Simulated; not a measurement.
With the unnamed program at the r²SCAN+D4 level (PAW), WS$_{2}$ in the hexagonal phase (P6_3/mmc; W on 2c, S on 4f) relaxes to a = 3.172 Å, c = 12.552 Å. W has 6 nearest neighbours from 2.41 Å (trigonal prismatic); S has 3 nearest neighbours from 2.41 Å (trigonal pyramidal). Against the elements it lies at -0.93 eV/atom, with no fitted shifts.

It is gapped at this level: 1.18 eV (indirect). The valence maximum lies at Γ and the conduction minimum on the K–Γ line, 48 % of the way from K (6 equivalent valleys). HSE06 on the same cell gives 1.60 eV. Gap from r²SCAN+D4 with spin–orbit coupling: 1.12 eV. Electrons at the band edge weigh 0.51, 0.53, 0.59 mₑ (principal values). The hole mass is 0.64, 0.64, 0.74 mₑ (principal values).

An equation-of-state fit gives a bulk modulus of 368 kbar. The relaxed-ion elastic constants in GPa are C11 = 253, C12 = 58.7, C13 = 8.6, C33 = 44.5, C44 = 14.3. The elastic constants imply a Debye temperature near 293 K. Perturbation theory gives ε∞ = 13.2 (xx = yy), 5.31 (zz). Letting the ions move raises it to ε0 = 13.2 (xx = yy), 5.32 (zz). Born charges are W -0.38, S +0.19 e. Without the LO–TO term the highest mode at Γ lies at 442 cm⁻¹. Bader charges are W +1.46, S -0.73 e.

Measured, for comparison: gap (eV) 1.35 [bulk 2H; room temperature; as given in Carlos M. O. Bastos, Rafael Besse, Juarez L. F. Da Silva et al., Physical Review Materials (2019), arXiv:1903.08112] against 1.18 (1.12 with spin–orbit coupling); HSE06 1.60; a (Å) 3.153 [room temperature; 300 K; as given in arXiv:1605.07067] against 3.172; c (Å) 12.323 [room temperature; 300 K; as given in arXiv:1605.07067] against 12.552. The calculation is for a static lattice.

The r²SCAN+D4 relaxation kept the symmetry of its start. The run is not spin-polarised. The references are the lowest solids computed at this level, not always the standard phases. Spin–orbit coupling is left out wherever it is not named.

Potentials: the later of the program's two PAW sets.
